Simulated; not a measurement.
**Data sheet: ScCuO$_{2}$ (DFT)**

ScCuO2:
```xyz
4
Lattice="1.5837 0.9143 5.5856 -1.5837 0.9143 5.5856 0.0000 -1.8287 5.5856" Properties=species:S:1:pos:R:3 pbc="T T T"
Sc     0.0000     0.0000     8.3784
Cu     0.0000     0.0000     0.0000
O      0.0000     0.0000    14.9686
O      0.0000     0.0000     1.7882
```

Space group R-3m (No. 166); conventional cell a = 3.167 Å, b = 3.167 Å, c = 16.757 Å, α = 90.00°, β = 90.00°, γ = 120.00°.

Method: plane-wave PAW LDA. The cell and atoms are relaxed at this level. Other levels are named where they apply.

### Cell and energy

- Volume per atom = 12.13 Å³
- Density = 4.81 g/cm³
- Formation energy from the elements (no fitted shifts) = -2.49 eV/atom

### Electronic structure

- Band gap = 2.18 eV (direct)
- Valence-band maximum = at L
- Conduction-band minimum = at L (3 equivalent valleys)
- Electron effective mass = 0.30, 0.91, 1.9 mₑ (principal values)
- Hole effective mass = 0.32, 2.1, 30 mₑ (principal values)

Measured values beside these (the calculation is for a static lattice, so differences also hold thermal and zero-point effects unless the basis says static lattice):

```tsv
quantity	measured	LDA	basis and source
gap (eV)	3.93	2.18	optical gap; temperature not stated; as given in Xiaoming Wang, Weiwei Meng, Yanfa Yan, Journal of Applied Physics (2017), arXiv:1706.03877
```

The workflow started from a Materials Project entry (that database holds measured and hypothetical structures alike); the Crystallography Open Database files this formula in space group No. 166, but the cells were not matched. Its standing as an ambient phase is unchecked. The cell was relaxed with LDA under the symmetry of its start; its stability against distortions is not shown here. No spin polarisation was allowed. No Hubbard U is applied. The references are the lowest solids computed at this level, not always the standard phases (solids in place of the gases).

Potentials: the later of the program's two PAW sets.
